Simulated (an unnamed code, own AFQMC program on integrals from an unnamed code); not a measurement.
# CH₄Si (singlet): quantum Monte Carlo beside coupled cluster at distance Si1–C2 = 2.549 Å, 6-31G, part 2 of 2

unnamed code, Gaussian basis, and an in-house AFQMC program on its integrals; all values are calculated; 6-31G, frozen cores. Earlier steps stand in the parts before.

## (10) Phaseless AFQMC, CISD trial on RHF

It reads the integrals that the CCSD(T) run on this determinant wrote.

On the command line:

```
afqmc ham --method phaseless --trial cisd --walkers 70 --populations 1 --least-time 40 --time-step 0.005 --steps-per-block 50 --equilibration-blocks 40 --max-blocks 300 --target-error 0.00084 --factor-cut 1e-05 --seed 5691 --release-times 0.24,0.51,0.99,1.62,2.4 --release-step 0.03 --release-every 4 --taylor-order 6
```

Log:

```text
orbitals 24  electrons 6 6  factors 163 of 395
reference energy -328.83229714 Eh
CCSD correlation -0.17148053 Eh in 15 cycles, weight of the determinant in the CISD state 0.8594
energy of the start -329.003778 Eh
 block  time / (1/Eh)  mean weight  energy / Eh
     1     0.250  1.0004  -329.001192
     2     0.500  1.0001  -329.001114
     3     0.750  1.0000  -329.001421
     4     1.000  0.9998  -329.003046
     5     1.250  0.9993  -329.002291
     6     1.500  0.9987  -329.002450
     7     1.750  0.9986  -329.005951
     8     2.000  0.9991  -329.010110
     9     2.250  0.9983  -329.010099
    10     2.500  0.9999  -329.006075
    11     2.750  0.9970  -329.003903
    16     4.000  0.9992  -329.011779
    21     5.250  1.0007  -329.011433
    26     6.500  1.0003  -329.010118
    31     7.750  1.0006  -329.006750
    36     9.000  1.0003  -329.008804
    41    10.250  1.0004  -329.010507
    46    11.500  0.9990  -329.008123
    51    12.750  1.0000  -329.006727
    56    14.000  0.9994  -329.000690
    61    15.250  0.9994  -329.004827
    66    16.500  0.9990  -329.019111
    71    17.750  0.9996  -329.013087
    76    19.000  1.0010  -329.008922
    81    20.250  1.0004  -329.008447
    86    21.500  1.0008  -329.014161
    91    22.750  1.0001  -329.001907
    96    24.000  0.9992  -329.009776
   101    25.250  1.0003  -329.008274
   106    26.500  0.9998  -329.004705
   111    27.750  1.0012  -329.007014
   116    29.000  0.9983  -329.010832
   121    30.250  1.0004  -329.003350
   126    31.500  1.0007  -329.004912
   131    32.750  0.9995  -329.006823
   136    34.000  1.0009  -329.008989
   141    35.250  0.9999  -329.008375
   146    36.500  1.0002  -329.008660
   151    37.750  1.0003  -329.005076
   156    39.000  1.0004  -329.004375
   161    40.250  1.0004  -329.010835
   166    41.500  0.9987  -329.011046
   171    42.750  1.0000  -329.009579
   176    44.000  0.9998  -329.006039
   181    45.250  0.9993  -329.018397
   186    46.500  1.0017  -329.000562
   191    47.750  0.9984  -329.002651
   196    49.000  1.0003  -329.006451
blocks merged  error / Eh  count
     1  0.000309  160
     2  0.000388  80
     4  0.000454  40
     8  0.000505  20
    16  0.000503  10
released: time / (1/Eh)  energy / Eh  error  mean overlap
  0.24  -329.008238  0.000553  1.0117
  0.51  -329.008404  0.000499  1.0231
  0.99  -329.009346  0.000638  1.0232
  1.62  -329.010534  0.000798  1.0700
  2.40  -329.010064  0.001144  1.0789
energy -329.008026 +/- 0.000505 Eh
```

Energy -8952.7645 ± 0.0138 eV. Caveats: constraint bias not in the error.

## (11) UHF

The input, in.yaml:

```yaml
crystal:
  periodic: [false, false, false]
  atoms:
    - {symbol: Si, position_ang: [0.000000, 0.048082, 0.727202]}
    - {symbol: C, position_ang: [0.000000, -0.172989, -1.812193]}
    - {symbol: H, position_ang: [0.000000, 1.365859, 1.428031]}
    - {symbol: H, position_ang: [1.215343, -0.717646, 1.127842]}
    - {symbol: H, position_ang: [-1.215343, -0.717646, 1.127842]}
    - {symbol: H, position_ang: [0.000000, 0.791027, -2.352422]}
basis:
  gaussian: {orbitals: 6-31G}
magnetization: {spin_polarized: true, initial_magnetization: 0}
hamiltonian: {xc: hf}
output: {orbitals: {seedname: orbitals}}
```

On the command line:

```
dft run in.yaml --threads 1 --pin off --events-out ev --progress --plain --max-ram 1382MiB
```

Log:

```text
Functional definition: HF
  name "HF"
  cite "Fock, Z. Phys. 61, 126 (1930) doi:10.1007/BF01340294"
  parent pbe
  exchange = exact_x
  correlation = 0
395 factors; integrals over basis functions are off by at most 2.9e-4 eV
mean field evaluation 1: about -8947.3363 eV, gradient 7.4e0 eV
mean field evaluation 2: about -8947.3377 eV, gradient 7.4e0 eV
mean field evaluation 4: about -8947.9690 eV, gradient 8.6e-1 eV
mean field evaluation 8: about -8947.9826 eV, gradient 2.2e-2 eV
mean field evaluation 16: about -8948.5048 eV, gradient 5.1e-2 eV
mean field evaluation 32: about -8948.0865 eV, gradient 2.6e-2 eV
mean field evaluation 64: about -8948.4329 eV, gradient 2.5e-1 eV
mean field evaluation 96: about -8948.5128 eV, gradient 2.2e-1 eV
mean field evaluation 128: about -8942.8680 eV, gradient 7.2e0 eV
mean field evaluation 160: about -8947.3362 eV, gradient 7.4e0 eV
mean field -8948.53275141 eV, -328.8525130809 hartree, gradient 1.3e-5 eV, S^2 0.897084; 6 other end points of the search recorded, 0 dependent functions left out
reference -8948.53275141 eV, -328.8525130809 hartree; 12, 12 occupied and 18, 18 virtual orbitals, 395 factors
Total energy: -8948.53275141 eV, -328.8525130809 hartree
```

Wall time 0.39 s (1 thread of Intel Xeon 6975P-C (Granite Rapids), shared host).

From the report: ⟨S²⟩ of the determinant 0.897 (pure singlet: 0.00). The determinant is far from a pure spin state, so its energy mixes those of several spin states (harmless only where they are near-degenerate, as at dissociation).

## (12) CCSD(T) on UHF

in.yaml, as its differences from that of step 11:

```diff
@@ -12,3 +12,2 @@
 magnetization: {spin_polarized: true, initial_magnetization: 0}
-hamiltonian: {xc: hf}
-output: {orbitals: {seedname: orbitals}}
+correlation: {method: ccsd_t, electrons: outside_noble_gas, hamiltonian_folder: ham}
```

Same command.

Log:

```text
Functional definition: HF
  name "HF"
  cite "Fock, Z. Phys. 61, 126 (1930) doi:10.1007/BF01340294"
  parent pbe
  exchange = exact_x
  correlation = 0
395 factors; integrals over basis functions are off by at most 2.9e-4 eV
mean field evaluation 1: about -8947.3363 eV, gradient 7.4e0 eV
mean field evaluation 2: about -8947.3377 eV, gradient 7.4e0 eV
mean field evaluation 4: about -8947.9690 eV, gradient 8.6e-1 eV
mean field evaluation 8: about -8947.9826 eV, gradient 2.2e-2 eV
mean field evaluation 16: about -8948.0517 eV, gradient 6.2e-1 eV
mean field evaluation 32: about -8948.0867 eV, gradient 2.3e-2 eV
mean field evaluation 64: about -8948.2816 eV, gradient 1.9e0 eV
mean field evaluation 96: about -8948.0866 eV, gradient 7.8e-2 eV
mean field evaluation 128: about -8947.6639 eV, gradient 4.6e0 eV
mean field evaluation 160: about -8948.5323 eV, gradient 1.0e-1 eV
mean field evaluation 192: about -8948.4374 eV, gradient 3.3e-1 eV
mean field evaluation 224: about -8948.3713 eV, gradient 4.0e-3 eV
mean field evaluation 256: about -8948.3602 eV, gradient 4.7e-1 eV
mean field evaluation 288: about -8945.6264 eV, gradient 5.3e-2 eV
mean field evaluation 320: about -8941.0139 eV, gradient 2.3e1 eV
mean field evaluation 352: about -8944.2632 eV, gradient 1.6e0 eV
mean field evaluation 384: about -8948.0163 eV, gradient 5.1e-1 eV
mean field evaluation 416: about -8948.3713 eV, gradient 1.5e-3 eV
mean field evaluation 448: about -8944.5035 eV, gradient 4.4e0 eV
mean field evaluation 480: about -8948.2531 eV, gradient 1.2e0 eV
mean field evaluation 512: about -8945.6265 eV, gradient 1.2e-1 eV
mean field evaluation 544: about -8944.3948 eV, gradient 9.0e-4 eV
mean field -8948.53275141 eV, -328.8525130809 hartree, gradient 2.4e-6 eV, S^2 0.897083; 16 other end points of the search recorded, 0 dependent functions left out
determinant -8948.53275141 eV, -328.8525130809 hartree, with singles and doubles -8952.79141641 eV, -329.0090161330 hartree
determinant -8948.37125670 eV, -328.8465782600 hartree, with singles and doubles -8952.50176856 eV, -328.9983717709 hartree
determinant -8945.62649474 eV, -328.7457101184 hartree, with singles and doubles -8949.49549291 eV, -328.8878931785 hartree
determinant -8948.53275141 eV, -328.8525130809 hartree, with singles and doubles -8952.84360613 eV, -329.0109340698 hartree
determinant -8948.37125670 eV, -328.8465782600 hartree, with singles and doubles -8952.63711958 eV, -329.0033458290 hartree
determinant -8948.50496555 eV, -328.8514919695 hartree, with singles and doubles -8952.80843099 eV, -329.0096414074 hartree
determinant -8948.50496555 eV, -328.8514919695 hartree, with singles and doubles -8952.86169118 eV, -329.0115986832 hartree
determinant -8948.08657053 eV, -328.8361162362 hartree, with singles and doubles -8952.63387421 eV, -329.0032265640 hartree
determinant -8947.98264757 eV, -328.8322971378 hartree, with singles and doubles -8952.64794631 eV, -329.0037437043 hartree
6 core orbitals not correlated: weight in the atoms' cores, before any rotation towards them, 1.000 or more for the frozen orbitals, at most 0.000 for the correlated occupied ones
reference -8948.50496555 eV, -328.8514919695 hartree; 6, 6 occupied and 18, 18 virtual orbitals, 395 factors
second order -3.19842800 eV of doubles, -0.00000000 eV of singles
cycle   1  -4.35672728 eV  change   -1.7e-6 eV  update   5.5e-6
cycle   2  -4.35672786 eV  change   -5.8e-7 eV  update   4.1e-6
cycle   3  -4.35672715 eV  change    7.1e-7 eV  update   3.7e-6
cycle   4  -4.35672589 eV  change    1.3e-6 eV  update   3.3e-6
cycle   5  -4.35672301 eV  change    2.9e-6 eV  update   3.1e-6
cycle   6  -4.35671784 eV  change    5.2e-6 eV  update   2.7e-6
cycle   7  -4.35671281 eV  change    5.0e-6 eV  update   2.1e-6
cycle   8  -4.35671024 eV  change    2.6e-6 eV  update   1.5e-6
perturbative correction -0.18664371 eV, -0.0068590299 hartree
WARN: the results are in doubt because among natural orbitals the method converges to other amplitudes
Total energy: -8953.04831950 eV, -329.0184571476 hartree
In doubt: among natural orbitals the method converges to other amplitudes
```

It took 1.9 s on 1 thread of Intel Xeon 6975P-C (Granite Rapids), shared host.

From the report: ⟨S²⟩ of the determinant 0.762 (pure singlet: 0.00); correlation -4.5434 eV; T1 0.049; largest double amplitude 0.16. The determinant is far from a pure spin state, so its energy mixes those of several spin states (harmless only where they are near-degenerate, as at dissociation). The program marks this result as in doubt; its last lines say why.

This run also writes the integrals to the folder ham.

## (13) CCSDT(Q) on UHF

in.yaml, as its differences from that of step 12:

```diff
@@ -12,2 +12,2 @@
 magnetization: {spin_polarized: true, initial_magnetization: 0}
-correlation: {method: ccsd_t, electrons: outside_noble_gas, hamiltonian_folder: ham}
+correlation: {method: ccsdt_q, electrons: outside_noble_gas}
```

The command is unchanged.

Log:

```text
Functional definition: HF
  name "HF"
  cite "Fock, Z. Phys. 61, 126 (1930) doi:10.1007/BF01340294"
  parent pbe
  exchange = exact_x
  correlation = 0
689 factors; integrals over basis functions are off by at most 8.1e-8 eV
mean field evaluation 1: about -8947.3362 eV, gradient 7.4e0 eV
mean field evaluation 2: about -8947.3378 eV, gradient 7.4e0 eV
mean field evaluation 4: about -8947.9691 eV, gradient 8.6e-1 eV
mean field evaluation 8: about -8947.9828 eV, gradient 2.2e-2 eV
mean field evaluation 16: about -8948.0517 eV, gradient 6.2e-1 eV
mean field evaluation 32: about -8948.0868 eV, gradient 1.8e-2 eV
mean field evaluation 64: about -8948.2818 eV, gradient 1.9e0 eV
mean field evaluation 96: about -8948.0867 eV, gradient 7.8e-2 eV
mean field evaluation 128: about -8947.6336 eV, gradient 4.6e0 eV
mean field evaluation 160: about -8948.5325 eV, gradient 1.0e-1 eV
mean field evaluation 192: about -8948.4376 eV, gradient 3.3e-1 eV
mean field evaluation 224: about -8948.3714 eV, gradient 4.0e-3 eV
mean field evaluation 256: about -8948.3603 eV, gradient 4.7e-1 eV
mean field evaluation 288: about -8945.6266 eV, gradient 5.3e-2 eV
mean field evaluation 320: about -8941.0143 eV, gradient 2.3e1 eV
mean field evaluation 352: about -8944.2634 eV, gradient 1.6e0 eV
mean field evaluation 384: about -8948.0164 eV, gradient 5.1e-1 eV
mean field evaluation 416: about -8948.3714 eV, gradient 1.5e-3 eV
mean field evaluation 448: about -8944.5036 eV, gradient 4.4e0 eV
mean field evaluation 480: about -8948.2533 eV, gradient 1.2e0 eV
mean field evaluation 512: about -8945.6267 eV, gradient 1.2e-1 eV
mean field evaluation 544: about -8944.3950 eV, gradient 9.1e-4 eV
mean field -8948.53288103 eV, -328.8525178444 hartree, gradient 2.9e-6 eV, S^2 0.897088; 16 other end points of the search recorded, 0 dependent functions left out
determinant -8948.53288103 eV, -328.8525178444 hartree, with singles and doubles -8952.79153823 eV, -329.0090206100 hartree
determinant -8948.37138643 eV, -328.8465830274 hartree, with singles and doubles -8952.50189560 eV, -328.9983764395 hartree
determinant -8945.62663838 eV, -328.7457153968 hartree, with singles and doubles -8949.49562807 eV, -328.8878981457 hartree
determinant -8948.53288103 eV, -328.8525178444 hartree, with singles and doubles -8952.84373104 eV, -329.0109386604 hartree
determinant -8948.37138643 eV, -328.8465830274 hartree, with singles and doubles -8952.63724964 eV, -329.0033506087 hartree
determinant -8948.50509409 eV, -328.8514966934 hartree, with singles and doubles -8952.80855106 eV, -329.0096458198 hartree
determinant -8948.50509409 eV, -328.8514966934 hartree, with singles and doubles -8952.86181607 eV, -329.0116032728 hartree
determinant -8948.08669193 eV, -328.8361206975 hartree, with singles and doubles -8952.63398840 eV, -329.0032307603 hartree
determinant -8947.98276561 eV, -328.8323014754 hartree, with singles and doubles -8952.64806262 eV, -329.0037479784 hartree
6 core orbitals not correlated: weight in the atoms' cores, before any rotation towards them, 1.000 or more for the frozen orbitals, at most 0.000 for the correlated occupied ones
reference -8948.50509409 eV, -328.8514966934 hartree; 6, 6 occupied and 18, 18 virtual orbitals, 689 factors
second order -3.19847205 eV of doubles, -0.00000000 eV of singles
cycle   1  -3.86351982 eV  change   -6.7e-1 eV  update   8.2e-2
cycle   2  -4.32776914 eV  change   -4.6e-1 eV  update   4.3e-2
cycle   3  -4.39897481 eV  change   -7.1e-2 eV  update   2.2e-2
cycle   4  -4.42578950 eV  change   -2.7e-2 eV  update   1.6e-2
cycle   5  -4.44572116 eV  change   -2.0e-2 eV  update   1.2e-2
cycle   6  -4.45368280 eV  change   -8.0e-3 eV  update   1.0e-2
cycle   7  -4.45704203 eV  change   -3.4e-3 eV  update   1.0e-2
cycle   8  -4.45929531 eV  change   -2.3e-3 eV  update   1.0e-2
cycle   9  -4.45682406 eV  change    2.5e-3 eV  update   1.0e-2
cycle  10  -4.43989858 eV  change    1.7e-2 eV  update   1.0e-2
cycle  11  -4.38171795 eV  change    5.8e-2 eV  update   9.6e-3
cycle  12  -4.39106436 eV  change   -9.3e-3 eV  update   9.7e-3
cycle  13  -4.30860837 eV  change    8.2e-2 eV  update   8.4e-3
cycle  14  -4.34126086 eV  change   -3.3e-2 eV  update   1.8e-2
cycle  15  -4.26648909 eV  change    7.5e-2 eV  update   1.5e-2
cycle  16  -4.30219072 eV  change   -3.6e-2 eV  update   2.4e-2
cycle  17  -4.30683338 eV  change   -4.6e-3 eV  update   1.2e-2
cycle  18  -4.31578607 eV  change   -9.0e-3 eV  update   7.9e-3
cycle  19  -4.28976246 eV  change    2.6e-2 eV  update   3.5e-3
cycle  20  -4.28297048 eV  change    6.8e-3 eV  update   3.9e-3
cycle  21  -4.29154212 eV  change   -8.6e-3 eV  update   4.5e-3
cycle  22  -4.28845756 eV  change    3.1e-3 eV  update   1.2e-3
cycle  23  -4.28713382 eV  change    1.3e-3 eV  update   1.4e-3
cycle  24  -4.28604968 eV  change    1.1e-3 eV  update   6.3e-4
cycle  25  -4.28491619 eV  change    1.1e-3 eV  update   4.2e-4
cycle  26  -4.28495686 eV  change   -4.1e-5 eV  update   2.8e-4
cycle  27  -4.28556269 eV  change   -6.1e-4 eV  update   2.0e-4
cycle  28  -4.28581095 eV  change   -2.5e-4 eV  update   1.2e-4
cycle  29  -4.28583840 eV  change   -2.7e-5 eV  update   7.0e-5
cycle  30  -4.28577009 eV  change    6.8e-5 eV  update   4.4e-5
cycle  31  -4.28575022 eV  change    2.0e-5 eV  update   2.6e-5
cycle  32  -4.28576840 eV  change   -1.8e-5 eV  update   1.8e-5
cycle  33  -4.28579752 eV  change   -2.9e-5 eV  update   1.5e-5
cycle  34  -4.28583322 eV  change   -3.6e-5 eV  update   1.3e-5
cycle  35  -4.28584679 eV  change   -1.4e-5 eV  update   8.0e-6
cycle  36  -4.28585425 eV  change   -7.5e-6 eV  update   6.2e-6
cycle  37  -4.28586814 eV  change   -1.4e-5 eV  update   5.0e-6
cycle  38  -4.28588500 eV  change   -1.7e-5 eV  update   3.6e-6
cycle  39  -4.28589430 eV  change   -9.3e-6 eV  update   2.1e-6
cycle  40  -4.28589816 eV  change   -3.9e-6 eV  update   1.3e-6
cycle  41  -4.28589911 eV  change   -9.4e-7 eV  update   8.1e-7
cycle  42  -4.28589893 eV  change    1.8e-7 eV  update   4.8e-7
perturbative correction -0.01161969 eV, -0.0004270156 hartree
the amplitudes ended above the screening CCSD energy; trying again from the screening CCSD amplitudes
cycle   1  -4.35672295 eV  change   -9.8e-7 eV  update   5.1e-2
cycle   2  -4.43437428 eV  change   -7.8e-2 eV  update   2.4e-2
cycle   3  -4.46435152 eV  change   -3.0e-2 eV  update   1.6e-2
cycle   4  -4.48804751 eV  change   -2.4e-2 eV  update   1.4e-2
cycle   5  -4.50916162 eV  change   -2.1e-2 eV  update   1.2e-2
cycle   6  -4.51201577 eV  change   -2.9e-3 eV  update   1.1e-2
cycle   7  -4.51396332 eV  change   -1.9e-3 eV  update   1.1e-2
cycle   8  -4.50257363 eV  change    1.1e-2 eV  update   1.1e-2
cycle   9  -4.51461092 eV  change   -1.2e-2 eV  update   1.1e-2
cycle  10  -4.55646600 eV  change   -4.2e-2 eV  update   1.1e-2
cycle  11  -4.59975759 eV  change   -4.3e-2 eV  update   1.1e-2
cycle  12  -4.63127635 eV  change   -3.2e-2 eV  update   9.4e-3
cycle  13  -4.68665077 eV  change   -5.5e-2 eV  update   8.5e-3
cycle  14  -4.68280026 eV  change    3.9e-3 eV  update   9.3e-3
cycle  15  -4.72003505 eV  change   -3.7e-2 eV  update   1.3e-2
cycle  16  -4.72343568 eV  change   -3.4e-3 eV  update   4.6e-3
cycle  17  -4.74181764 eV  change   -1.8e-2 eV  update   3.1e-3
cycle  18  -4.72636429 eV  change    1.5e-2 eV  update   2.8e-3
cycle  19  -4.73633439 eV  change   -1.0e-2 eV  update   3.7e-3
cycle  20  -4.73240704 eV  change    3.9e-3 eV  update   2.4e-3
cycle  21  -4.73229609 eV  change    1.1e-4 eV  update   2.1e-4
cycle  22  -4.73289837 eV  change   -6.0e-4 eV  update   1.9e-4
cycle  23  -4.73277085 eV  change    1.3e-4 eV  update   9.6e-5
cycle  24  -4.73251334 eV  change    2.6e-4 eV  update   9.4e-5
cycle  25  -4.73243922 eV  change    7.4e-5 eV  update   4.4e-5
cycle  26  -4.73248842 eV  change   -4.9e-5 eV  update   3.2e-5
cycle  27  -4.73251889 eV  change   -3.0e-5 eV  update   2.0e-5
cycle  28  -4.73252897 eV  change   -1.0e-5 eV  update   1.1e-5
cycle  29  -4.73251232 eV  change    1.7e-5 eV  update   6.6e-6
cycle  30  -4.73250893 eV  change    3.4e-6 eV  update   4.0e-6
cycle  31  -4.73250144 eV  change    7.5e-6 eV  update   2.5e-6
cycle  32  -4.73250055 eV  change    8.9e-7 eV  update   1.4e-6
cycle  33  -4.73250090 eV  change   -3.6e-7 eV  update   8.9e-7
cycle  34  -4.73250022 eV  change    6.9e-7 eV  update   5.7e-7
cycle  35  -4.73249938 eV  change    8.4e-7 eV  update   3.6e-7
cycle  36  -4.73249924 eV  change    1.4e-7 eV  update   2.6e-7
perturbative correction -0.03355235 eV, -0.0012330261 hartree
another start ended 0.447 eV higher
WARN: the results are in doubt because among natural orbitals full CI differs from the method by +0.532 eV
Total energy: -8953.27114568 eV, -329.0266458587 hartree
In doubt: among natural orbitals full CI differs from the method by +0.532 eV
```

Wall time 12 s (1 thread of Intel Xeon 6975P-C (Granite Rapids), shared host).

From the report: ⟨S²⟩ of the determinant 0.762 (pure singlet: 0.00); correlation -4.7661 eV; T1 0.166; largest double amplitude 0.44. The determinant is far from a pure spin state, so its energy mixes those of several spin states (harmless only where they are near-degenerate, as at dissociation). Mind the lines of doubt at the end of the log.

## (14) All levels side by side

On the RHF determinant, counted from CCSDT(Q) (a yardstick, not exact):

```
                                              level  energy (eV)  from CCSDT(Q) (kJ/mol)  statistical error (kJ/mol)
                                                 HF   -8947.9826                  +464.9                                  
                                                MP2   -8951.4589                  +129.5                                  
                                               CCSD   -8952.6489                   +14.7                                  
                                            CCSD(T)   -8952.7643                    +3.5                                  
                                           CCSDT(Q)   -8952.8010                     0.0                                  
Phaseless AFQMC, CISD trial, step 0.005, 70 walkers   -8952.7645                    +3.5                         1.3
```

The functionals' totals stand on their own zeros and serve differences with other points: PBE -8966.458 eV; r2SCAN -8970.725 eV; PBE0 -8967.258 eV; B3LYP -8972.890 eV; wB97M-V -8970.456 eV; B2PLYP -8966.259 eV.

## (15) Results

What follows sums up all 2 parts.

```
                                        quantity              value
                    CCSD(T) on RHF from CCSDT(Q)        +3.5 kJ/mol
Phaseless AFQMC, CISD trial on RHF from CCSDT(Q)  +3.5 ± 1.3 kJ/mol
```

On RHF the phaseless walk with the CISD trial lies +3.5 kJ/mol from CCSDT(Q), within three error bars. Error bars are statistical and leave out the constraint, the time step and what remains of the start.
